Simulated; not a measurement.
## Computed properties of MgS

MgS:
```cif
data_MgS
_chemical_formula_sum 'Mg1 S1'
_space_group_name_H-M_alt 'P 1'
_space_group_IT_number 1
_cell_length_a 3.69799
_cell_length_b 3.69799
_cell_length_c 3.69799
_cell_angle_alpha 60.000
_cell_angle_beta 60.000
_cell_angle_gamma 60.000
loop_
_space_group_symop_operation_xyz
  'x, y, z'
loop_
_atom_site_label
_atom_site_type_symbol
_atom_site_fract_x
_atom_site_fract_y
_atom_site_fract_z
_atom_site_occupancy
Mg1 Mg 0.00000 0.00000 0.00000 1
S1 S 0.50000 0.50000 0.50000 1
```

Space group Fm-3m (No. 225), rock salt; conventional cell a = b = c = 5.230 Å, α = β = γ = 90.00°.

Method: DFT-PBE with PAW potentials. Structure relaxed to zero pressure with the same functional. Other levels are named where they apply.

### Cell and energy

| Quantity | Value |
|---|---|
| Volume per atom | 17.88 Å³ |
| Density | 2.62 g/cm³ |
| Formation energy from the elements (no fitted shifts) | -1.44 eV/atom |

### Electronic structure

| Quantity | Result |
|---|---|
| Band gap | 2.76 eV (indirect) |
| Valence-band maximum | at Γ |
| Conduction-band minimum | at X (3 equivalent valleys) |
| Smallest direct gap on the standard path | 3.60 eV |
| Electron effective mass | 0.29, 0.29, 0.52 mₑ (principal values) |
| Hole effective mass, band 1 of 3 at the edge | 0.97 along [100], 10.0 along [110], 2.4 along [111] (mₑ) |
| Hole effective mass, band 2 of 3 at the edge | 0.97 along [100], 0.97 along [110], 2.4 along [111] (mₑ) |
| Hole effective mass, band 3 of 3 at the edge | 0.25 along [100], 0.20 along [110], 0.19 along [111] (mₑ) |

### Mechanics

| Item | Result |
|---|---|
| Bulk modulus (Birch–Murnaghan fit) | 739 kbar |
| Pressure derivative B′ | 4.1 |

Measured values beside these (the calculation is for a static lattice, so differences also hold thermal and zero-point effects unless the basis says static lattice):

| quantity | measured | PBE | basis and source |
|---|---|---|---|
| a (Å) | 5.188 | 5.230 | static lattice; 0 K; corrected for zero-point motion; as given in Tamar Goldzak, Xiao Wang, Hong-Zhou Ye et al., The Journal of Chemical Physics (2022), arXiv:2208.04865 |
| B₀ (GPa) | 81.0 | 73.9 | static lattice; 0 K; corrected for zero-point motion; as given in Tamar Goldzak, Xiao Wang, Hong-Zhou Ye et al., The Journal of Chemical Physics (2022), arXiv:2208.04865 |
| ΔH_f (eV/atom) | -1.79 | -1.44 | room temperature; 298 K; as given in Yubo Zhang, Daniil A. Kitchaev, Julia Yang et al., npj Computational Materials (2018), doi:10.1038/s41524-018-0065-z |

Symmetry was held in the PBE relaxation. The references are the lowest solids computed at this level, not always the standard phases.

Potentials: the earlier of the program's two PAW sets.
